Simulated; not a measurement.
# AlBH₂ (triplet): one geometry, many settings

What do other methods and options give for AlBH₂ (triplet) at this geometry, and how long do they take?

Computed with an electronic-structure code, Gaussian basis. Level: the settings change from run to run.

21 further runs of the same task are left out: 8 that didn't finish, 13 set aside as unsound or not needed.

## (1) What is computed

The geometry is a PBE0/def2-TZVP stationary point (not a proven minimum).

4 atoms, charge 0, spin multiplicity 3.

Atoms are counted from 1 here; the program's logs count them from 0.

Bond lengths: B1–Al2 2.079 Å, Al2–H3 1.585 Å, Al2–H4 1.585 Å. Angles: B1–Al2–H3 117.0°, B1–Al2–H4 117.0°, H3–Al2–H4 125.9°.

## (2) CCSD(T)/6-31G

Contents of in.yaml:

```yaml
crystal:
  periodic: [false, false, false]
  atoms:
    - {symbol: B, position_ang: [0.000000, 0.000000, 1.551119]}
    - {symbol: Al, position_ang: [0.000000, 0.000000, -0.528209]}
    - {symbol: H, position_ang: [0.000000, -1.411327, -1.248716]}
    - {symbol: H, position_ang: [0.000000, 1.411327, -1.248716]}
basis:
  gaussian: {orbitals: 6-31G}
magnetization: {spin_polarized: true, initial_magnetization: 2}
hamiltonian: {xc: {name: B3LYP}}
correlation: {method: ccsd_t, electrons: outside_noble_gas}
```

Started as:

```sh
> dft run in.yaml --threads 1 --pin off --events-out ev --progress --plain --max-ram 2393MiB
```

What it wrote (excerpt; [...] marks lines left out):

```text
Functional definition: B3LYP
  name "B3LYP"
  cite "Stephens, Devlin, Chabalowski & Frisch, J. Phys. Chem. 98, 11623 (1994) doi:10.1021/j100096a001"
  cite "Becke, Phys. Rev. A 38, 3098 (1988) doi:10.1103/PhysRevA.38.3098"
  cite "Lee, Yang & Parr, Phys. Rev. B 37, 785 (1988) doi:10.1103/PhysRevB.37.785"
  cite "Vosko, Wilk & Nusair, Can. J. Phys. 58, 1200 (1980) doi:10.1139/p80-159"
[...]
328 factors; integrals over basis functions are off by at most 1.5e-4 eV
[...]
mean field -7300.40812038 eV, -268.2850500296 hartree, gradient 2.1e-6 eV, S^2 2.001084; 2 other end points of the search recorded, 0 dependent functions left out
6 core orbitals not correlated: weight in the atoms' cores, before any rotation towards them, 1.000 or more for the frozen orbitals, at most 0.000 for the correlated occupied ones
reference -7280.75363227 eV, -267.5627609139 hartree; 5, 3 occupied and 15, 17 virtual orbitals, 328 factors
second order -1.76019972 eV of doubles, -0.16786350 eV of singles
cycle   1  -2.33312522 eV  change   -4.1e-1 eV  update   6.2e-2
[...]
cycle  11  -2.56325977 eV  change    1.2e-6 eV  update   5.6e-6
perturbative correction -0.05590216 eV, -0.0020543664 hartree
Total energy: -7283.37279419 eV, -267.6590133392 hartree
```

It took 1.1 s on 1 thread of Intel Xeon Platinum 8488C, shared host.

From the report: ⟨S²⟩ of the determinant 2.001 (pure triplet: 2.00); correlation -2.6192 eV; T1 0.022; largest double amplitude 0.06. The orbitals are Kohn-Sham ones, so correlation energy and T1 don't compare with those on Hartree-Fock orbitals.

## (3) MP2 on UHF/cc-pVDZ

in.yaml, as its differences from that of step 2:

```diff
@@ -8,5 +8,5 @@
 basis:
-  gaussian: {orbitals: 6-31G}
+  gaussian: {orbitals: cc-pVDZ}
 magnetization: {spin_polarized: true, initial_magnetization: 2}
-hamiltonian: {xc: {name: B3LYP}}
-correlation: {method: ccsd_t, electrons: outside_noble_gas}
+correlation: {method: mp2, electrons: all}
+output: {forces: true}
```

Launched as before.

What it wrote (excerpt; [...] marks lines left out):

```text
Functional definition: HF
  name "HF"
  cite "Fock, Z. Phys. 61, 126 (1930) doi:10.1007/BF01340294"
  parent pbe
[...]
399 factors; integrals over basis functions are off by at most 8.9e-4 eV
[...]
mean field -7282.43222720 eV, -267.6244481397 hartree, gradient 3.0e-6 eV, S^2 2.005190; 6 other end points of the search recorded, 0 dependent functions left out
reference -7282.43222720 eV, -267.6244481397 hartree; 11, 9 occupied and 31, 33 virtual orbitals, 399 factors
second order -2.93884735 eV of doubles, -0.00000000 eV of singles
[...]
Total energy: -7285.37107455 eV, -267.7324487879 hartree
Atom 0 at     0.000000     0.000000     1.551119 Å, force     0.000000    -0.000000     0.244672 eV/Å
Atom 1 at     0.000000     0.000000    -0.528209 Å, force    -0.000000     0.000000    -0.211303 eV/Å
Atom 2 at     0.000000    -1.411327    -1.248716 Å, force    -0.000000     0.036538    -0.016684 eV/Å
Atom 3 at     0.000000     1.411327    -1.248716 Å, force     0.000000    -0.036538    -0.016684 eV/Å
Dipole moment:     0.000000    -0.000000    -0.053665 e Å
```

Run time: 0.9 s. Hardware: 1 thread of Intel Xeon Platinum 8488C, shared host.

From the report: ⟨S²⟩ of the determinant 2.005 (pure triplet: 2.00).

## (4) MRCISD+Q(relaxed)(8,5)/6-31G

Contents of in.yaml:

```yaml
crystal:
  periodic: [false, false, false]
  atoms:
    - {symbol: B, position_ang: [0.000000, 0.000000, 1.551119]}
    - {symbol: Al, position_ang: [0.000000, 0.000000, -0.528209]}
    - {symbol: H, position_ang: [0.000000, -1.411327, -1.248716]}
    - {symbol: H, position_ang: [0.000000, 1.411327, -1.248716]}
basis:
  gaussian: {orbitals: 6-31G, point_charges: [{charge: -0.50, position_ang: [2.620, 0.139, 0.249]}]}
magnetization: {spin_polarized: false, initial_magnetization: 2}
correlation: {method: fic_mrcisd_q_relaxed, electrons: outside_noble_gas, active_space: {window: {electrons: 8, orbitals: 5}}}
accuracy: high
scf: {lower_state_search: off}
```

Launched as before.

What it wrote (excerpt; [...] marks lines left out):

```text
Functional definition: HF
  name "HF"
  cite "Fock, Z. Phys. 61, 126 (1930) doi:10.1007/BF01340294"
  parent pbe
[...]
602 factors; integrals over basis functions are off by at most 3.6e-9 eV
[...]
mean field -7281.49062101 eV, -267.5898447506 hartree, gradient 8.4e-8 eV, S^2 2.000000; 0 other end points of the search recorded, 0 dependent functions left out
reference -7281.49062101 eV, -267.5898447506 hartree; 11, 9 occupied and 15, 17 virtual orbitals, 602 factors
state -7281.49062197 eV, -267.5898447856 hartree
contracted CI cycle   1: correlation 0.00000000 eV, 0.0000000000 hartree, residual 8.90e0 eV
contracted CI cycle   2: correlation -1.99516109 eV, -0.0733208176 hartree, residual 1.74e0 eV
contracted CI cycle   3: correlation -2.10766773 eV, -0.0774553603 hartree, residual 8.05e-1 eV
contracted CI cycle   4: correlation -2.12610615 eV, -0.0781329600 hartree, residual 3.61e-1 eV
[...]
contracted CI cycle  13: correlation -2.13193543 eV, -0.0783471820 hartree, residual 5.41e-4 eV
contracted CI cycle  14: correlation -2.13193544 eV, -0.0783471824 hartree, residual 2.51e-4 eV
contracted CI cycle  15: correlation -2.13193544 eV, -0.0783471825 hartree, residual 1.22e-4 eV
contracted CI cycle  16: correlation -2.13193544 eV, -0.0783471825 hartree, residual 5.75e-5 eV
contracted CI cycle  17: correlation -2.13193544 eV, -0.0783471825 hartree, residual 2.15e-5 eV
contracted CI cycle  18: correlation -2.13193544 eV, -0.0783471825 hartree, residual 7.69e-6 eV
contracted CI cycle  19: correlation -2.13193544 eV, -0.0783471825 hartree, residual 3.37e-6 eV
contracted CI cycle  20: correlation -2.13193544 eV, -0.0783471825 hartree, residual 1.71e-6 eV
state -7281.49062197 eV, -267.5898447856 hartree; corrected -7283.78911161 eV, -267.6743127221 hartree
Total energy: -7283.78911161 eV, -267.6743127221 hartree
Checks for a lower state left out: stability, starts, cluster_reference, orbital_swaps, neighbouring_geometries, increment
```

Run time: 0.69 s. Hardware: 1 thread of Intel Xeon Platinum 8488C, shared host.

From the report: 25 determinants; active occupations 2.00, 2.00, 2.00, 1.00, 1.00.

## (5) CCSD(T) on ROHF/6-31G*

Contents of in.yaml:

```yaml
crystal:
  periodic: [false, false, false]
  atoms:
    - {symbol: B, position_ang: [0.000000, 0.000000, 1.551119]}
    - {symbol: Al, position_ang: [0.000000, 0.000000, -0.528209]}
    - {symbol: H, position_ang: [0.000000, -1.411327, -1.248716]}
    - {symbol: H, position_ang: [0.000000, 1.411327, -1.248716]}
basis:
  gaussian: {orbitals: "6-31G*", fitting: {mean_field: def2-universal-jkfit}}
magnetization: {spin_polarized: false, initial_magnetization: 2}
correlation: {method: ccsd_t, electrons: outside_noble_gas}
accuracy: high
output: {forces: true}
```

Same command.

What it wrote (excerpt; [...] marks lines left out):

```text
Functional definition: HF
  name "HF"
  cite "Fock, Z. Phys. 61, 126 (1930) doi:10.1007/BF01340294"
  parent pbe
[...]
239 factors; integrals over basis functions are off by at most 9.7e-2 eV
[...]
mean field -7281.86033110 eV, -267.6034313458 hartree, gradient 1.1e-8 eV, S^2 2.000000; 7 other end points of the search recorded, 0 dependent functions left out
determinant -7281.86033110 eV, -267.6034313458 hartree, with singles and doubles -7285.03224763 eV, -267.7199971283 hartree
determinant -7281.38764956 eV, -267.5860606196 hartree, with singles and doubles -7284.43024514 eV, -267.6978739446 hartree
determinant -7279.90714015 eV, -267.5316529022 hartree, with singles and doubles -7283.41921911 eV, -267.6607194235 hartree
6 core orbitals not correlated: weight in the atoms' cores, before any rotation towards them, 1.000 or more for the frozen orbitals, at most 0.000 for the correlated occupied ones
reference -7281.86033110 eV, -267.6034313458 hartree; 5, 3 occupied and 27, 29 virtual orbitals, 239 factors
second order -2.30981964 eV of doubles, -0.02925646 eV of singles
cycle   1  -3.17186670 eV  change    5.0e-5 eV  update   8.2e-4
[...]
cycle  19  -3.17190498 eV  change  -7.1e-11 eV  update  2.9e-10
perturbative correction -0.09100313 eV, -0.0033443034 hartree
[...]
Total energy: -7285.12323921 eV, -267.7233410072 hartree
Atom 0 at     0.000000     0.000000     1.551119 Å, force    -0.000000     0.000000     0.006710 eV/Å
Atom 1 at     0.000000     0.000000    -0.528209 Å, force     0.000000    -0.000000     0.167103 eV/Å
Atom 2 at     0.000000    -1.411327    -1.248716 Å, force     0.000000    -0.155292    -0.086906 eV/Å
Atom 3 at     0.000000     1.411327    -1.248716 Å, force    -0.000000     0.155292    -0.086906 eV/Å
Dipole moment:     0.000000    -0.000000    -0.016727 e Å
```

Run time: 2.1 s. Hardware: 1 thread of Intel Xeon Platinum 8488C, shared host.

From the report: correlation -3.2629 eV; T1 0.033; largest double amplitude 0.07.

## (6) HF/STO-3G

Contents of in.yaml:

```yaml
crystal:
  periodic: [false, false, false]
  atoms:
    - {symbol: B, position_ang: [0.000000, 0.000000, 1.551119]}
    - {symbol: Al, position_ang: [0.000000, 0.000000, -0.528209]}
    - {symbol: H, position_ang: [0.000000, -1.411327, -1.248716]}
    - {symbol: H, position_ang: [0.000000, 1.411327, -1.248716]}
basis:
  gaussian: {orbitals: STO-3G}
magnetization: {spin_polarized: true, initial_magnetization: 2}
hamiltonian: {xc: hf}
output: {orbitals: {seedname: orbitals}}
```

Launched as before.

What it wrote:

```text
Functional definition: HF
  name "HF"
  cite "Fock, Z. Phys. 61, 126 (1930) doi:10.1007/BF01340294"
  parent pbe
  exchange = exact_x
  correlation = 0
179 factors; integrals over basis functions are off by at most 1.6e-4 eV
mean field evaluation 1: about -7191.1923 eV, gradient 9.3e0 eV
mean field evaluation 2: about -7191.1979 eV, gradient 9.3e0 eV
mean field evaluation 4: about -7193.0962 eV, gradient 2.3e0 eV
mean field evaluation 8: about -7193.3256 eV, gradient 3.7e-4 eV
mean field evaluation 16: about -7193.1707 eV, gradient 3.4e-1 eV
mean field evaluation 32: about -7193.3026 eV, gradient 5.2e-1 eV
mean field evaluation 64: about -7191.1820 eV, gradient 1.2e0 eV
mean field -7193.32447737 eV, -264.3497987327 hartree, gradient 1.1e-5 eV, S^2 2.000078; 5 other end points of the search recorded, 0 dependent functions left out
reference -7193.32447737 eV, -264.3497987327 hartree; 11, 9 occupied and 5, 7 virtual orbitals, 179 factors
Total energy: -7193.32447737 eV, -264.3497987327 hartree
```

Run time: 0.15 s. Hardware: 1 thread of Intel Xeon Platinum 8488C, shared host.

From the report: ⟨S²⟩ of the determinant 2.000 (pure triplet: 2.00).

## (7) CASSCF(4,6)/6-31G

in.yaml, as its differences from that of step 6:

```diff
@@ -8,5 +8,4 @@
 basis:
-  gaussian: {orbitals: STO-3G}
-magnetization: {spin_polarized: true, initial_magnetization: 2}
-hamiltonian: {xc: hf}
-output: {orbitals: {seedname: orbitals}}
+  gaussian: {orbitals: 6-31G, point_charges: [{charge: -0.50, position_ang: [4.073, -0.593, -0.354]}]}
+magnetization: {spin_polarized: false, initial_magnetization: 2}
+correlation: {active_space: {window: {electrons: 4, orbitals: 6}}}
```

Launched as before.

What it wrote (excerpt; [...] marks lines left out):

```text
Functional definition: HF
  name "HF"
  cite "Fock, Z. Phys. 61, 126 (1930) doi:10.1007/BF01340294"
  parent pbe
[...]
328 factors; integrals over basis functions are off by at most 1.5e-4 eV
[...]
mean field -7281.21868719 eV, -267.5798513671 hartree, gradient 2.3e-6 eV, S^2 2.000000; 4 other end points of the search recorded, 0 dependent functions left out
reference -7281.21868719 eV, -267.5798513671 hartree; 11, 9 occupied and 15, 17 virtual orbitals, 328 factors
state -7282.00250910 eV, -267.6086562907 hartree
[...]
the orbitals are reached from a further start. From the first start the search ends at -7281.70669523 eV, -267.5977853318 hartree
Total energy: -7282.00250910 eV, -267.6086562907 hartree
```

Run time: 1.3 s. Hardware: 1 thread of Intel Xeon Platinum 8488C, shared host.

From the report: 225 determinants; active occupations 1.95, 0.99, 0.99, 0.03, 0.02, 0.02.

## (8) CCSD on UHF/6-31G

Contents of in.yaml:

```yaml
crystal:
  periodic: [false, false, false]
  atoms:
    - {symbol: B, position_ang: [0.000000, 0.000000, 1.551119]}
    - {symbol: Al, position_ang: [0.000000, 0.000000, -0.528209]}
    - {symbol: H, position_ang: [0.000000, -1.411327, -1.248716]}
    - {symbol: H, position_ang: [0.000000, 1.411327, -1.248716]}
basis:
  gaussian: {orbitals: 6-31G}
magnetization: {spin_polarized: true, initial_magnetization: 2}
correlation: {method: ccsd, electrons: valence}
scf: {lower_state_search: off}
```

The command is unchanged.

What it wrote (excerpt; [...] marks lines left out):

```text
Functional definition: HF
  name "HF"
  cite "Fock, Z. Phys. 61, 126 (1930) doi:10.1007/BF01340294"
  parent pbe
[...]
328 factors; integrals over basis functions are off by at most 1.5e-4 eV
[...]
mean field -7281.10891367 eV, -267.5758172645 hartree, gradient 5.8e-6 eV, S^2 2.001495; 0 other end points of the search recorded, 0 dependent functions left out
6 core orbitals not correlated: weight in the atoms' cores, before any rotation towards them, 1.000 or more for the frozen orbitals, at most 0.000 for the correlated occupied ones
reference -7281.10891367 eV, -267.5758172645 hartree; 5, 3 occupied and 15, 17 virtual orbitals, 328 factors
second order -1.53719796 eV of doubles, -0.00000000 eV of singles
cycle   1  -1.96340275 eV  change   -4.3e-1 eV  update   6.7e-2
[...]
cycle  11  -2.26640671 eV  change    1.4e-6 eV  update   4.5e-6
Total energy: -7283.37532038 eV, -267.6591061748 hartree
Checks for a lower state left out: stability, starts, cluster_reference, orbital_swaps, neighbouring_geometries, increment
```

Wall time 0.33 s (1 thread of Intel Xeon Platinum 8488C, shared host).

From the report: ⟨S²⟩ of the determinant 2.001 (pure triplet: 2.00); correlation -2.2664 eV; T1 0.030; largest double amplitude 0.06.

## (9) BCCD(T)/6-31G*

in.yaml, as its differences from that of step 8:

```diff
@@ -8,5 +8,5 @@
 basis:
-  gaussian: {orbitals: 6-31G}
+  gaussian: {orbitals: "6-31G*"}
 magnetization: {spin_polarized: true, initial_magnetization: 2}
-correlation: {method: ccsd, electrons: valence}
-scf: {lower_state_search: off}
+hamiltonian: {xc: {name: PBE0}}
+correlation: {method: bccd_t, electrons: outside_noble_gas, diis_vectors: 12}
```

Same command.

What it wrote (excerpt; [...] marks lines left out):

```text
Functional definition: PBE0
  name "PBE0"
  cite "Adamo & Barone, J. Chem. Phys. 110, 6158 (1999) doi:10.1063/1.478522"
  cite "Perdew, Burke & Ernzerhof, Phys. Rev. Lett. 77, 3865 (1996) doi:10.1103/PhysRevLett.77.3865"
  parent pbe
[...]
368 factors; integrals over basis functions are off by at most 1.3e-3 eV
[...]
mean field -7295.99739114 eV, -268.1229587199 hartree, gradient 3.1e-6 eV, S^2 2.002083; 2 other end points of the search recorded, 0 dependent functions left out
6 core orbitals not correlated: weight in the atoms' cores, before any rotation towards them, 1.000 or more for the frozen orbitals, at most 0.000 for the correlated occupied ones
reference -7281.57932879 eV, -267.5931047013 hartree; 5, 3 occupied and 27, 29 virtual orbitals, 368 factors
second order -2.55609073 eV of doubles, -0.14856458 eV of singles
cycle   1  -3.16462293 eV  change   -4.6e-1 eV  update   6.0e-2
[...]
cycle  12  -3.39131617 eV  change   -3.1e-6 eV  update   3.8e-6
perturbative correction -0.09342187 eV, -0.0034331904 hartree
Total energy: -7285.06406683 eV, -267.7211664621 hartree
```

Run time: 1.7 s. Hardware: 1 thread of Intel Xeon Platinum 8488C, shared host.

From the report: ⟨S²⟩ of the determinant 2.002 (pure triplet: 2.00); correlation -3.4847 eV; largest double amplitude 0.07.

## (10) NEVPT4(SD)(6,5)/6-31G

Contents of in.yaml:

```yaml
crystal:
  periodic: [false, false, false]
  atoms:
    - {symbol: B, position_ang: [0.000000, 0.000000, 1.551119]}
    - {symbol: Al, position_ang: [0.000000, 0.000000, -0.528209]}
    - {symbol: H, position_ang: [0.000000, -1.411327, -1.248716]}
    - {symbol: H, position_ang: [0.000000, 1.411327, -1.248716]}
basis:
  gaussian: {orbitals: 6-31G, point_charges: [{charge: -0.50, position_ang: [3.223, -0.326, 0.707]}]}
magnetization: {spin_polarized: false, initial_magnetization: 2}
correlation: {method: fic_nevpt4_sd, electrons: valence, active_space: {window: {electrons: 6, orbitals: 5}}}
```

Launched as before.

What it wrote (excerpt; [...] marks lines left out):

```text
Functional definition: HF
  name "HF"
  cite "Fock, Z. Phys. 61, 126 (1930) doi:10.1007/BF01340294"
  parent pbe
[...]
328 factors; integrals over basis functions are off by at most 1.5e-4 eV
[...]
mean field -7281.25228927 eV, -267.5810862207 hartree, gradient 3.1e-6 eV, S^2 2.000000; 4 other end points of the search recorded, 0 dependent functions left out
reference -7281.25228927 eV, -267.5810862207 hartree; 11, 9 occupied and 15, 17 virtual orbitals, 328 factors
state -7281.66221278 eV, -267.5961506318 hartree
state -7281.66221278 eV, -267.5961506318 hartree; corrected -7283.38273570 eV, -267.6593786827 hartree
state -7281.66059632 eV, -267.5960912280 hartree
state -7281.66059632 eV, -267.5960912280 hartree; corrected -7283.38468057 eV, -267.6594501554 hartree
state -7281.66059632 eV, -267.5960912280 hartree; corrected -7283.38468057 eV, -267.6594501554 hartree
state -7281.52458619 eV, -267.5910929480 hartree
state -7281.52458619 eV, -267.5910929480 hartree; corrected -7283.41788104 eV, -267.6606702501 hartree
state -7281.52458619 eV, -267.5910929480 hartree; corrected -7283.41788104 eV, -267.6606702501 hartree
the orbitals are reached from a further start. From the first start the search ends at -7281.66220921 eV, -267.5961505004 hartree
WARN: the results are in doubt because another end's mean lies 0.138 eV lower, and its corrected mean 0.035 eV higher
Total energy: -7283.41788104 eV, -267.6606702501 hartree
In doubt: another end's mean lies 0.138 eV lower, and its corrected mean 0.035 eV higher
```

It took 1.1 s on 1 thread of Intel Xeon Platinum 8488C, shared host.

From the report: 100 determinants; active occupations 2.00, 1.97, 1.00, 0.99, 0.03. The program marks this result as in doubt; its last lines say why.

## (11) All runs side by side

Where basis and cores are those of an earlier FCI/6-31G run (-7283.4576 eV), and the state is the same kind, the miss against it is given. † marks a result that the program doubts.

```
                                               level         correlated  functions  energy (eV)  from FCI (meV)    time
                   CCSD(T)/6-31G (on B3LYP orbitals)  outside noble gas         26   -7283.3728            84.8   1.1 s
                                  MP2 on UHF/cc-pVDZ                all         42   -7285.3711                   0.9 s
MRCISD+Q(relaxed)(8,5)/6-31G (beside a point charge)  outside noble gas         26   -7283.7891                  0.69 s
                              CCSD(T) on ROHF/6-31G*  outside noble gas         38   -7285.1232                   2.1 s
                                           HF/STO-3G                            16   -7193.3245                  0.15 s
           CASSCF(4,6)/6-31G (beside a point charge)                            26   -7282.0025                   1.3 s
                                   CCSD on UHF/6-31G            valence         26   -7283.3753            82.2  0.33 s
                   BCCD(T)/6-31G* (on PBE0 orbitals)  outside noble gas         38   -7285.0641                   1.7 s
     NEVPT4(SD)(6,5)/6-31G (beside a point charge) †            valence         26   -7283.4179                   1.1 s
```

## (12) Summary of results

```
quantity                          value
    runs                              9
quickest              HF/STO-3G, 0.15 s
 slowest  CCSD(T) on ROHF/6-31G*, 2.1 s
```

**Reading.** Total energies in different bases, with other cores or another treatment of relativity can't be set against each other. CCSD(T) on ROHF/6-31G* took 14 times as long as HF/STO-3G; the jobs differ in more than the method. Among the correlated runs with a miss given, it spans +82 to +85 meV. Cores frozen from Kohn-Sham orbitals shift the total energy.
